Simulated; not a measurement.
# BNH (quartet): correlated methods under varied settings at distance B1–H3 = 1.206 Å

What do other methods and options give for BNH (quartet) at this geometry, and how long do they take?

Method: the settings change from run to run; program: unnamed code, Gaussian basis.

19 further runs of the same task are left out: 2 for a known fault of the program, 1 for a mislabelled method, 14 that didn't finish, 2 set aside as unsound or not needed.

### Step 1. The geometry

The geometry derives from a PBE0/def2-TZVP stationary point (not a proven minimum). One bond is set to the value named and the two fragments are kept rigid.

3 atoms, charge 0, spin multiplicity 4.

Atoms are counted from 1 here; the program's logs count them from 0.

Bond lengths: B1–N2 1.503 Å, B1–H3 1.206 Å. Angles: N2–B1–H3 117.0°.

### Step 2. CCSDT/cc-pVDZ

The input, in.yaml:

```yaml
crystal:
  periodic: [false, false, false]
  atoms:
    - {symbol: B, position_ang: [0.000000, -0.185227, 0.772970]}
    - {symbol: N, position_ang: [0.000000, 0.087426, -0.705019]}
    - {symbol: H, position_ang: [0.000000, 0.771807, 1.506451]}
basis:
  gaussian: {orbitals: cc-pVDZ}
magnetization: {spin_polarized: false, initial_magnetization: 3}
hamiltonian: {xc: {name: B3LYP}}
correlation: {method: ccsdt, electrons: valence}
accuracy: high
```

Command:

```
$ dft run in.yaml --threads 1 --pin off --events-out ev --progress --plain --max-ram 2393MiB
```

The program printed (excerpt; [...] marks lines left out):

```text
Functional definition: B3LYP
  name "B3LYP"
  cite "Stephens, Devlin, Chabalowski & Frisch, J. Phys. Chem. 98, 11623 (1994) doi:10.1021/j100096a001"
  cite "Becke, Phys. Rev. A 38, 3098 (1988) doi:10.1103/PhysRevA.38.3098"
  cite "Lee, Yang & Parr, Phys. Rev. B 37, 785 (1988) doi:10.1103/PhysRevB.37.785"
  cite "Vosko, Wilk & Nusair, Can. J. Phys. 58, 1200 (1980) doi:10.1139/p80-159"
[...]
676 factors; integrals over basis functions are off by at most 3.1e-9 eV
[...]
mean field -2176.44497912 eV, -79.9828777352 hartree, gradient 6.7e-8 eV, S^2 3.750000; 2 other end points of the search recorded, 0 dependent functions left out
[...]
2 core orbitals not correlated: weight in the atoms' cores, before any rotation towards them, 1.000 or more for the frozen orbitals, at most 0.000 for the correlated occupied ones
reference -2165.02639748 eV, -79.5632525997 hartree; 6, 3 occupied and 25, 28 virtual orbitals, 676 factors
second order -4.36869878 eV of doubles, -0.26184767 eV of singles
cycle   1  -5.10045654 eV  change   -4.7e-1 eV  update   5.9e-2
[...]
cycle  35  -5.44151780 eV  change   1.4e-10 eV  update  8.2e-10
Total energy: -2170.46791528 eV, -79.7632246904 hartree
```

It took 7.5 s on 1 thread of Arm Neoverse V1, shared host.

From the report: correlation -5.4415 eV; T1 0.018; largest double amplitude 0.03. The orbitals are Kohn-Sham ones, so correlation energy and T1 don't compare with those on Hartree-Fock orbitals.

### Step 3. BCCD/cc-pVDZ

The input, in.yaml:

```yaml
crystal:
  periodic: [false, false, false]
  atoms:
    - {symbol: B, position_ang: [0.000000, -0.185227, 0.772970]}
    - {symbol: N, position_ang: [0.000000, 0.087426, -0.705019]}
    - {symbol: H, position_ang: [0.000000, 0.771807, 1.506451]}
basis:
  gaussian: {orbitals: cc-pVDZ, point_charges: [{charge: -0.50, position_ang: [2.875, -0.469, 0.869]}]}
magnetization: {spin_polarized: true, initial_magnetization: 3}
hamiltonian: {xc: {name: PBE}}
correlation: {method: bccd, electrons: outside_noble_gas}
scf: {lower_state_search: full}
output: {forces: true}
```

The command is unchanged.

The program printed (excerpt; [...] marks lines left out):

```text
Functional definition: PBE
  name "PBE"
  cite "Perdew, Burke & Ernzerhof, Phys. Rev. Lett. 77, 3865 (1996) doi:10.1103/PhysRevLett.77.3865"
  parent pbe
[...]
312 factors; integrals over basis functions are off by at most 9.0e-4 eV
[...]
mean field -2173.48345276 eV, -79.8740436488 hartree, gradient 6.8e-6 eV, S^2 3.753237; 7 other end points of the search recorded, 0 dependent functions left out
2 core orbitals not correlated: weight in the atoms' cores, before any rotation towards them, 1.000 or more for the frozen orbitals, at most 0.000 for the correlated occupied ones
reference -2165.24878080 eV, -79.5714250361 hartree; 6, 3 occupied and 25, 28 virtual orbitals, 312 factors
second order -4.39028999 eV of doubles, -0.27762881 eV of singles
cycle   1  -5.10205510 eV  change   -4.4e-1 eV  update   5.3e-2
[...]
cycle  19  -5.29969869 eV  change   -3.6e-7 eV  update   6.5e-7
[...]
Total energy: -2170.54847949 eV, -79.7661853706 hartree
Atom 0 at     0.000000    -0.185227     0.772970 Å, force     0.154722    -0.363595     0.458159 eV/Å
Atom 1 at     0.000000     0.087426    -0.705019 Å, force     0.039612     0.087234    -0.678432 eV/Å
Atom 2 at     0.000000     0.771807     1.506451 Å, force     0.044094     0.234393     0.237350 eV/Å
Dipole moment:     0.121295    -0.026572     0.170614 e Å
```

Run time: 3.5 s. Hardware: 1 thread of Arm Neoverse V1, shared host.

From the report: ⟨S²⟩ of the determinant 3.753 (pure quartet: 3.75); correlation -5.2997 eV; largest double amplitude 0.03.

### Step 4. CCSDT(Q)/B on ROHF/cc-pVDZ

The input, in.yaml:

```yaml
crystal:
  periodic: [false, false, false]
  atoms:
    - {symbol: B, position_ang: [0.000000, -0.185227, 0.772970]}
    - {symbol: N, position_ang: [0.000000, 0.087426, -0.705019]}
    - {symbol: H, position_ang: [0.000000, 0.771807, 1.506451]}
basis:
  gaussian: {orbitals: cc-pVDZ}
magnetization: {spin_polarized: false, initial_magnetization: 3}
correlation: {method: ccsdt_q_b, electrons: valence}
```

Launched as before.

The program printed (excerpt; [...] marks lines left out):

```text
Functional definition: HF
  name "HF"
  cite "Fock, Z. Phys. 61, 126 (1930) doi:10.1007/BF01340294"
  parent pbe
[...]
599 factors; integrals over basis functions are off by at most 1.4e-7 eV
[...]
mean field -2165.29742366 eV, -79.5732126281 hartree, gradient 2.3e-6 eV, S^2 3.750000; 5 other end points of the search recorded, 0 dependent functions left out
determinant -2165.29742366 eV, -79.5732126281 hartree, with singles and doubles -2170.36357057 eV, -79.7593900933 hartree
determinant -2163.52871711 eV, -79.5082138612 hartree, with singles and doubles -2168.91479348 eV, -79.7061485171 hartree
determinant -2162.81925703 eV, -79.4821416842 hartree, with singles and doubles -2168.28293634 eV, -79.6829281957 hartree
determinant -2162.80713494 eV, -79.4816962056 hartree, with singles and doubles -2168.11479043 eV, -79.6767489474 hartree
2 core orbitals not correlated: weight in the atoms' cores, before any rotation towards them, 1.000 or more for the frozen orbitals, at most 0.000 for the correlated occupied ones
reference -2165.29742366 eV, -79.5732126281 hartree; 6, 3 occupied and 25, 28 virtual orbitals, 599 factors
second order -4.13366186 eV of doubles, -0.10318678 eV of singles
cycle   1  -4.83321836 eV  change   -5.9e-1 eV  update   6.1e-2
[...]
cycle  21  -5.19947236 eV  change    4.6e-7 eV  update   6.2e-7
perturbative correction -0.00575762 eV, -0.0002115886 hartree
Total energy: -2170.50265364 eV, -79.7645013017 hartree
```

Run time: 10 s. Hardware: 1 thread of Arm Neoverse V1, shared host.

From the report: correlation -5.2052 eV; T1 0.025; largest double amplitude 0.03.

### Step 5. CCSDT(Q)/B on ROHF/cc-pVDZ

Edit in.yaml of step 4 so:

```diff
@@ -9,2 +9,3 @@
 magnetization: {spin_polarized: false, initial_magnetization: 3}
-correlation: {method: ccsdt_q_b, electrons: valence}
+correlation: {method: ccsdt_q_b, electrons: outside_noble_gas}
+output: {forces: true}
```

Launched as before.

The program printed (excerpt; [...] marks lines left out):

```text
Functional definition: HF
  name "HF"
  cite "Fock, Z. Phys. 61, 126 (1930) doi:10.1007/BF01340294"
  parent pbe
[...]
599 factors; integrals over basis functions are off by at most 1.4e-7 eV
[...]
mean field -2165.29742366 eV, -79.5732126281 hartree, gradient 2.3e-6 eV, S^2 3.750000; 5 other end points of the search recorded, 0 dependent functions left out
determinant -2165.29742366 eV, -79.5732126281 hartree, with singles and doubles -2170.36357057 eV, -79.7593900933 hartree
determinant -2163.52871711 eV, -79.5082138612 hartree, with singles and doubles -2168.91479348 eV, -79.7061485171 hartree
determinant -2162.81925703 eV, -79.4821416842 hartree, with singles and doubles -2168.28293634 eV, -79.6829281957 hartree
determinant -2162.80713494 eV, -79.4816962056 hartree, with singles and doubles -2168.11479043 eV, -79.6767489474 hartree
2 core orbitals not correlated: weight in the atoms' cores, before any rotation towards them, 1.000 or more for the frozen orbitals, at most 0.000 for the correlated occupied ones
reference -2165.29742366 eV, -79.5732126281 hartree; 6, 3 occupied and 25, 28 virtual orbitals, 599 factors
second order -4.13366186 eV of doubles, -0.10318678 eV of singles
cycle   1  -4.83321837 eV  change   -5.9e-1 eV  update   6.1e-2
[...]
cycle  21  -5.19947236 eV  change    4.7e-7 eV  update   6.2e-7
perturbative correction -0.00575762 eV, -0.0002115886 hartree
[...]
Total energy: -2170.50265363 eV, -79.7645013015 hartree
Atom 0 at     0.000000    -0.185227     0.772970 Å, force     0.000000    -0.404693     0.463466 eV/Å
Atom 1 at     0.000000     0.087426    -0.705019 Å, force     0.000000     0.114643    -0.711383 eV/Å
Atom 2 at     0.000000     0.771807     1.506451 Å, force     0.000000     0.290050     0.247918 eV/Å
Dipole moment:    -0.000000     0.000813     0.132394 e Å
```

It took 68 s on 1 thread of Arm Neoverse V1, shared host; peak memory 0.75 GiB.

From the report: correlation -5.2052 eV; T1 0.025; largest double amplitude 0.03.

### Step 6. All runs side by side

Where basis and cores are those of an earlier UCCSDT(Q)/cc-pVDZ run (-2170.5045 eV), and the state is the same kind, the miss against it is given.

| level | correlated | functions | energy (eV) | from UCCSDT(Q) (meV) | time |
| --- | --- | --- | --- | --- | --- |
| CCSDT/cc-pVDZ (on B3LYP orbitals) | valence | 33 | -2170.4679 | 36.6 | 7.5 s |
| BCCD/cc-pVDZ (beside a point charge, on PBE orbitals) | outside noble gas | 33 | -2170.5485 |  | 3.5 s |
| CCSDT(Q)/B on ROHF/cc-pVDZ | valence | 33 | -2170.5027 | 1.8 | 10 s |
| CCSDT(Q)/B on ROHF/cc-pVDZ | outside noble gas | 33 | -2170.5027 | 1.8 | 68 s |

### Step 7. Summary of results

| quantity | value |
| --- | --- |
| runs | 4 |
| quickest | BCCD/cc-pVDZ (beside a point charge, on PBE orbitals), 3.5 s |
| slowest | CCSDT(Q)/B on ROHF/cc-pVDZ, 68 s |

**Reading.** Total energies in different bases, with other cores or another treatment of relativity can't be set against each other. CCSDT(Q)/B on ROHF/cc-pVDZ took 20 times as long as BCCD/cc-pVDZ (beside a point charge, on PBE orbitals); the jobs differ in more than the method. Among the correlated runs with a miss given, it spans +2 to +37 meV. Cores frozen from Kohn-Sham orbitals shift the total energy.
